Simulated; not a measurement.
**SiHO₂ (doublet): one geometry, many settings at a displaced geometry (v1)**

What do other methods and options give for SiHO₂ (doublet) at this geometry, and how long do they take?

Program: an electronic-structure code, Gaussian basis. Level of theory: the settings change from run to run. These are calculated values, not measurements.

16 further runs of the same task are left out: 3 for a known fault of the program, 4 that didn't finish, 9 set aside as unsound or not needed.

## (1) What is computed

The geometry is a PBE0/def2-TZVP stationary point (not a proven minimum) with its atoms shifted at random (size 0.040 Å).

4 atoms, charge 0, spin multiplicity 2.

Atoms are counted from 1 here; the program's logs count them from 0.

Bond lengths: O1–Si3 1.664 Å, O1–H4 0.944 Å, O2–Si3 1.459 Å. Angles: Si3–O1–H4 113.6°, O1–Si3–O2 130.5°.

## (2) BCCD(T) on ROHF/cc-pVDZ

The input, in.yaml:

```yaml
crystal:
  periodic: [false, false, false]
  atoms:
    - {symbol: O, position_ang: [-0.020531, 0.184565, 1.462662]}
    - {symbol: O, position_ang: [-0.021364, 0.375191, -1.368271]}
    - {symbol: Si, position_ang: [0.026600, -0.359232, -0.108891]}
    - {symbol: H, position_ang: [-0.076177, 1.124519, 1.535866]}
basis:
  gaussian: {orbitals: cc-pVDZ}
magnetization: {spin_polarized: false, initial_magnetization: 1}
correlation: {method: bccd_t, electrons: valence}
accuracy: high
```

Launch:

```sh
$ dft run in.yaml --threads 1 --pin off --events-out ev --progress --plain --max-ram 2393MiB
```

Standard output, cut to the lines that bear on the results:

```text
Functional definition: HF
  name "HF"
  cite "Fock, Z. Phys. 61, 126 (1930) doi:10.1007/BF01340294"
  parent pbe
[...]
1044 factors; integrals over basis functions are off by at most 3.5e-9 eV
[...]
mean field -11952.05055032 eV, -439.2297563333 hartree, gradient 2.0e-8 eV, S^2 0.750000; 4 other end points of the search recorded, 0 dependent functions left out
determinant -11952.05055032 eV, -439.2297563333 hartree, with singles and doubles -11964.51844241 eV, -439.6879429167 hartree
determinant -11949.33091374 eV, -439.1298115324 hartree, with singles and doubles -11961.20261044 eV, -439.5660883393 hartree
7 core orbitals not correlated: weight in the atoms' cores, before any rotation towards them, 1.000 or more for the frozen orbitals, at most 0.000 for the correlated occupied ones
reference -11952.05055032 eV, -439.2297563333 hartree; 9, 8 occupied and 35, 36 virtual orbitals, 1044 factors
second order -12.23426604 eV of doubles, -0.03746477 eV of singles
cycle   1  -12.40283807 eV  change    6.5e-2 eV  update   2.6e-2
[...]
cycle  25  -12.42257103 eV  change  -2.2e-10 eV  update   1.3e-9
perturbative correction -0.43153122 eV, -0.0158584798 hartree
Total energy: -11964.90465257 eV, -439.7021358783 hartree
```

Wall time 11 s (1 thread of Arm Neoverse V2, shared host); peak memory 0.28 GiB.

From the report: correlation -12.8541 eV; largest double amplitude 0.05.

## (3) BCCD(T)/cc-pVDZ

Changes to in.yaml since step 2:

```diff
@@ -9,4 +9,6 @@
   gaussian: {orbitals: cc-pVDZ}
-magnetization: {spin_polarized: false, initial_magnetization: 1}
+magnetization: {spin_polarized: true, initial_magnetization: 1}
+hamiltonian: {xc: {name: r2SCAN}}
 correlation: {method: bccd_t, electrons: valence}
-accuracy: high
+scf: {omitted_lower_state_checks: [cluster_reference]}
+output: {forces: true}
```

Same command.

Standard output, cut to the lines that bear on the results:

```text
Functional definition: r2SCAN
  name "r2SCAN"
  cite "Furness, Kaplan, Ning, Perdew & Sun, J. Phys. Chem. Lett. 11, 8208 (2020) doi:10.1021/acs.jpclett.0c02405"
  cite "Furness, Kaplan, Ning, Perdew & Sun, J. Phys. Chem. Lett. 11, 9248 (2020) doi:10.1021/acs.jpclett.0c03077"
  parent r2scan
[...]
484 factors; integrals over basis functions are off by at most 1.3e-3 eV
[...]
mean field -11984.80152678 eV, -440.4333325188 hartree, gradient 5.7e-6 eV, S^2 0.755893; 1 other end points of the search recorded, 0 dependent functions left out
7 core orbitals not correlated: weight in the atoms' cores, before any rotation towards them, 1.000 or more for the frozen orbitals, at most 0.000 for the correlated occupied ones
reference -11951.49554441 eV, -439.2093602423 hartree; 9, 8 occupied and 35, 36 virtual orbitals, 484 factors
second order -13.04737447 eV of doubles, -0.43869572 eV of singles
cycle   1  -12.30278951 eV  change     1.2e0 eV  update   1.5e-1
[...]
cycle  16  -12.92147045 eV  change    4.7e-7 eV  update   1.0e-6
perturbative correction -0.43245300 eV, -0.0158923545 hartree
[...]
Total energy: -11964.84946785 eV, -439.7001078772 hartree
Atom 0 at    -0.020531     0.184565     1.462662 Å, force     0.077791    -1.255221     0.411118 eV/Å
Atom 1 at    -0.021364     0.375191    -1.368271 Å, force    -0.228171     3.550413    -5.911666 eV/Å
Atom 2 at     0.026600    -0.359232    -0.108891 Å, force     0.248553    -3.850057     5.344518 eV/Å
Atom 3 at    -0.076177     1.124519     1.535866 Å, force    -0.098174     1.554865     0.156031 eV/Å
Dipole moment:     0.000287     0.035561     0.454228 e Å
Checks for a lower state left out: cluster_reference
```

Wall time 17 s (1 thread of Arm Neoverse V2, shared host); peak memory 0.28 GiB.

From the report: ⟨S²⟩ of the determinant 0.756 (pure doublet: 0.75); correlation -13.3539 eV; largest double amplitude 0.05.

## (4) CCSDT(Q)/6-31G

The input, in.yaml:

```yaml
crystal:
  periodic: [false, false, false]
  atoms:
    - {symbol: O, position_ang: [-0.020531, 0.184565, 1.462662]}
    - {symbol: O, position_ang: [-0.021364, 0.375191, -1.368271]}
    - {symbol: Si, position_ang: [0.026600, -0.359232, -0.108891]}
    - {symbol: H, position_ang: [-0.076177, 1.124519, 1.535866]}
basis:
  gaussian: {orbitals: 6-31G}
magnetization: {spin_polarized: false, initial_magnetization: 1}
hamiltonian: {xc: {name: r2SCAN}}
correlation: {method: ccsdt_q, electrons: valence}
scf: {lower_state_search: off}
```

Launched as before.

Standard output, cut to the lines that bear on the results:

```text
Functional definition: r2SCAN
  name "r2SCAN"
  cite "Furness, Kaplan, Ning, Perdew & Sun, J. Phys. Chem. Lett. 11, 8208 (2020) doi:10.1021/acs.jpclett.0c02405"
  cite "Furness, Kaplan, Ning, Perdew & Sun, J. Phys. Chem. Lett. 11, 9248 (2020) doi:10.1021/acs.jpclett.0c03077"
  parent r2scan
[...]
628 factors; integrals over basis functions are off by at most 6.7e-8 eV
[...]
mean field -11981.10677321 eV, -440.2975528297 hartree, gradient 1.4e-6 eV, S^2 0.750000; 0 other end points of the search recorded, 0 dependent functions left out
7 core orbitals not correlated: weight in the atoms' cores, before any rotation towards them, 1.000 or more for the frozen orbitals, at most 0.000 for the correlated occupied ones
reference -11947.12927062 eV, -439.0489026402 hartree; 9, 8 occupied and 17, 18 virtual orbitals, 628 factors
second order -9.31306194 eV of doubles, -0.56057197 eV of singles
cycle   1  -8.15557849 eV  change     1.7e0 eV  update   1.9e-1
[...]
cycle  19  -9.24121299 eV  change    9.5e-7 eV  update   8.0e-7
perturbative correction -0.06473489 eV, -0.0023789634 hartree
Total energy: -11956.43521850 eV, -439.3908899172 hartree
Checks for a lower state left out: stability, starts, cluster_reference, orbital_swaps, neighbouring_geometries, increment
```

It took 18 s on 1 thread of Arm Neoverse V2, shared host; peak memory 0.29 GiB.

From the report: correlation -9.3059 eV; T1 0.017; largest double amplitude 0.07. The orbitals are Kohn-Sham ones, so correlation energy and T1 don't compare with those on Hartree-Fock orbitals.

## (5) All runs side by side

Where basis and cores are those of an earlier UCCSDT(Q)/cc-pVDZ run (-11964.9806 eV), and the state is the same kind, the miss against it is given.

| level | correlated | functions | energy (eV) | from UCCSDT(Q) (meV) | time |
| --- | --- | --- | --- | --- | --- |
| BCCD(T) on ROHF/cc-pVDZ | valence | 51 | -11964.9047 | 75.9 | 11 s |
| BCCD(T)/cc-pVDZ (on r2SCAN orbitals) | valence | 51 | -11964.8495 | 131.1 | 17 s |
| CCSDT(Q)/6-31G (on r2SCAN orbitals) | valence | 33 | -11956.4352 |  | 18 s |

## (6) What came out

| quantity | value |
| --- | --- |
| runs | 3 |
| quickest | BCCD(T) on ROHF/cc-pVDZ, 11 s |
| slowest | CCSDT(Q)/6-31G (on r2SCAN orbitals), 18 s |

**Reading.** Total energies in different bases, with other cores or another treatment of relativity can't be set against each other. The times lie within a factor of two. Among the correlated runs with a miss given, it spans +76 to +131 meV. Cores frozen from Kohn-Sham orbitals shift the total energy.
